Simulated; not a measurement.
Fe (bcc, W type): values from a third-order Birch-Murnaghan fit to a volume scan beside measured ones. Computed values: PBEsol (plane waves to 420 eV, PAW, scalar-relativistic). Fe was relaxed with its symmetry unable to fall. Relaxed Fe ends ferromagnetic. The relaxation of Fe began in Fmmm and ended in this group. Other magnetic orders were not checked, so this need not be the ground state.

| quantity | reference | kind | PBEsol | difference |
|---|---|---|---|---|
| Lattice constant a (Å) | 2.853 | measured, corrected to the static lattice | 2.787 | -2.3 % |
| Bulk modulus B₀ (GPa) | 174 | measured, corrected to the static lattice | 223 | +28.2 % |

PBEsol underestimates the lattice constant a by 2.3 %. PBEsol overestimates the bulk modulus B₀ by 28.2 %.

References as given in: Daniel Mejia-Rodriguez, S. B. Trickey, Physical Review B (2018), arXiv:1807.09216; H. Levämäki, M. P. J. Punkkinen, K. Kokko et al., Physical Review B (2014), arXiv:1402.3671.

(Under strain, the slope of the energy per volume gives the stress and its curvature an elastic modulus.)
